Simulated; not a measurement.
Input:

CdO:
```cif
data_Cd4O4
_chemical_formula_sum 'O4 Cd4'
_space_group_name_H-M_alt 'Fm-3m'
_space_group_IT_number 225
_space_group_name_Hall '-F 4 2 3'
_cell_length_a 4.76758
_cell_length_b 4.76758
_cell_length_c 4.76758
_cell_angle_alpha 90.000
_cell_angle_beta 90.000
_cell_angle_gamma 90.000
loop_
_atom_site_label
_atom_site_type_symbol
_atom_site_symmetry_multiplicity
_atom_site_Wyckoff_symbol
_atom_site_fract_x
_atom_site_fract_y
_atom_site_fract_z
_atom_site_occupancy
O1 O 4 a 0.00000 0.00000 0.00000 1
Cd1 Cd 4 b 0.50000 0.50000 0.50000 1
```
(The calculation used a cell of 2 atoms; values per cell refer to that cell.)

This is the PBE-relaxed structure.

Question: All from DFT-PBE with PAW potentials, unless another level is named. Give the electronic character.

Answer: metallic (no gap).

Question: Give the formation energy from the elements (no fitted shifts).

Answer: -1.00 eV/atom.

Question: What about the density of states at the Fermi level?

Answer: 0.06 states/eV per atom (mean over ±0.08 eV).

Symmetry was held in the PBE relaxation. The volume moved by 25 % from the start of the relaxation. The measured gap is 0.84 eV (lower of two indirect gaps; 0 K or low temperature; 100 K; as given in E. Menéndez-Proupin, G. Gutiérrez, E. Palmero et al., Physical Review B (2004), arXiv:cond-mat/0405700), which this level misses. The references are the lowest solids computed at this level, not always the standard phases (solids in place of the gases). Spin–orbit coupling is left out wherever it is not named.

Potentials: the later of the program's two PAW sets.
